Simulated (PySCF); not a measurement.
# BCl (SMILES [B]Cl) at B3LYP/6-31G(d) (spherical functions)

What is the vertical ionisation energy of BCl at B3LYP/6-31G* (spherical functions)? Input form: a Python script.

Program for the calculation: PySCF 2.14.0.

2 further runs of the same task are left out: 2 set aside as unsound or not needed.

### Step 1. Starting point

The species is BCl (2 atoms), meant as a singlet with charge 0. SMILES: `[B]Cl`. The shape is that of a GFN2-xTB optimisation.

Bond lengths: B1–Cl2 1.579 Å.

### Step 2. The energy at B3LYP/6-31G(d) (spherical functions)

File input.py:

```python
# BCl
from pyscf import gto, dft

mol = gto.M(
    atom='''
B      0.000000     0.000000     0.000000
Cl     0.000000     0.000000     2.982989
''',
    max_memory=1860,
    charge=0,
    basis='6-31g*',
    verbose=3,
    unit='bohr',
)

myscf = dft.RKS(mol)
myscf.xc = 'b3lyp'
myscf.grids.level = 5
myscf.conv_tol = 1e-10
myscf.kernel()
if not myscf.converged:
    myscf = myscf.newton().run(myscf.mo_coeff, myscf.mo_occ)

etot = myscf.e_tot
print('E(%s) = %.9f' % ('B3LYP', etot))
```

The run is started by

```console
$ OMP_NUM_THREADS=1 python input.py
```

The program printed:

```text
converged SCF energy = -484.960791282857
E(B3LYP) = -484.960791283
```

It took 2.3 s on 1 thread of Arm Neoverse V1, shared host; peak memory 0.2 GiB.

### Step 3. The doublet cation at the same level

File run.py:

```python
from pyscf import gto, dft

mol = gto.M(
    atom=[
    ('B', (0.000000, 0.000000, 0.000000)),
    ('Cl', (0.000000, 0.000000, 1.578530)),
],
    verbose=4,
    max_memory=1860,
    basis='6-31g*',
    charge=1,
    spin=1,
)

mf = dft.UKS(mol)
mf.xc = 'b3lyp'
mf.conv_tol = 1e-10
mf.grids.level = 5
mf.kernel()
if not mf.converged:
    mf = mf.newton().run(mf.mo_coeff, mf.mo_occ)

e_final = mf.e_tot
print('Final energy', e_final)
```

The run is started by

```console
$ OMP_NUM_THREADS=1 python run.py
```

The program printed:

```text
PySCF version 2.14.0

[INPUT] num. atoms = 2
[INPUT] num. electrons = 21
[INPUT] charge = 1
[INPUT] spin (= nelec alpha-beta = 2S) = 1
[INPUT] symmetry False subgroup None
[INPUT] Mole.unit = angstrom
[INPUT] Symbol           X                Y                Z      unit          X                Y                Z       unit  Magmom
[INPUT]  1 B      0.000000000000   0.000000000000   0.000000000000 AA    0.000000000000   0.000000000000   0.000000000000 Bohr   0.0
[INPUT]  2 Cl     0.000000000000   0.000000000000   1.578530000000 AA    0.000000000000   0.000000000000   2.982989379410 Bohr   0.0

nuclear repulsion = 28.4949053411719
number of shells = 14
number of NR pGTOs = 78
number of NR cGTOs = 32
basis = 6-31g*
ecp = {}

******** <class 'pyscf.dft.uks.UKS'> ********
method = UKS
initial guess = minao
damping factor = 0
level_shift factor = 0
DIIS = <class 'pyscf.scf.diis.CDIIS'>
diis_start_cycle = 1
diis_space = 8
diis_damp = 0
SCF conv_tol = 1e-10
SCF conv_tol_grad = None
SCF max_cycles = 50
direct_scf = True
direct_scf_tol = 1e-13
number electrons alpha = 11  beta = 10
XC library pyscf.dft.libxc version 7.0.0
    S. Lehtola, C. Steigemann, M. J.T. Oliveira, and M. A.L. Marques.,  SoftwareX 7, 1–5 (2018)
XC functionals = b3lyp
    P. J. Stephens, F. J. Devlin, C. F. Chabalowski, and M. J. Frisch.,  J. Phys. Chem. 98, 11623 (1994)
radial grids:
    Treutler-Ahlrichs [JCP 102, 346 (1995); DOI:10.1063/1.469408] (M4) radial grids

becke partition: Becke, JCP 88, 2547 (1988); DOI:10.1063/1.454033
pruning grids: <function nwchem_prune>
grids dens level: 5
symmetrized grids: False
atomic radii adjust function: <function treutler_atomic_radii_adjust>
small_rho_cutoff = 0
Set gradient conv threshold to 1e-05
tot grids = 86208
init E= -485.219765943431
[... the frontier-level lines of each cycle are left out ...]


cycle= 1 E= -484.575734264717  delta_E= 0.644  |g|=  0.2  |ddm|= 1.17
cycle= 2 E= -484.534289351173  delta_E= 0.0414  |g|= 0.351  |ddm|= 0.712
cycle= 3 E= -484.61350557744  delta_E= -0.0792  |g|= 0.0426  |ddm|= 0.393
cycle= 4 E= -484.614618383065  delta_E= -0.00111  |g|= 0.00782  |ddm|= 0.0681
cycle= 5 E= -484.614671396907  delta_E= -5.3e-05  |g|= 0.00223  |ddm|= 0.0132
cycle= 6 E= -484.614677347565  delta_E= -5.95e-06  |g|= 0.000519  |ddm|= 0.00446
cycle= 7 E= -484.614678226746  delta_E= -8.79e-07  |g|= 0.000137  |ddm|= 0.00205
cycle= 8 E= -484.614678281803  delta_E= -5.51e-08  |g|= 1.24e-05  |ddm|= 0.000615
cycle= 9 E= -484.614678282075  delta_E= -2.72e-10  |g|= 1.58e-06  |ddm|= 3.94e-05
cycle= 10 E= -484.614678282079  delta_E= -3.41e-12  |g|= 2.34e-07  |ddm|= 4.24e-06
Extra cycle  E= -484.614678282079  delta_E= -5.68e-13  |g|= 3.02e-07  |ddm|= 6.63e-07
converged SCF energy = -484.614678282079  <S^2> = 0.75516004  2S+1 = 2.0051534
Final energy -484.61467828207935
```

Wall time 3.9 s (1 thread of Arm Neoverse V1, shared host); peak memory 0.21 GiB.

### Step 4. Summary of results

Level: B3LYP/6-31G* (spherical functions).

| quantity | value |
| --- | --- |
| singlet BCl: total energy | -484.96079 Eh |
| singlet BCl: dipole moment | 2.11 D |
| singlet BCl: HOMO energy | -6.35 eV |
| singlet BCl: LUMO energy | -1.21 eV |
| singlet BCl: HOMO–LUMO gap | 5.13 eV |
| doublet cation: total energy | -484.61468 Eh |
| doublet cation: HOMO energy (highest over α and β) | -17.18 eV |
| doublet cation: LUMO energy (lowest over α and β) | -12.10 eV |
| doublet cation: ⟨S²⟩ | 0.755 |
| vertical ionisation energy (to the doublet cation) | 9.418 eV |

What this shows: Removing an electron at fixed nuclei costs 9.42 eV (217 kcal/mol). The negative HOMO energy of the first species, 6.35 eV, lies 3.07 eV below that difference.
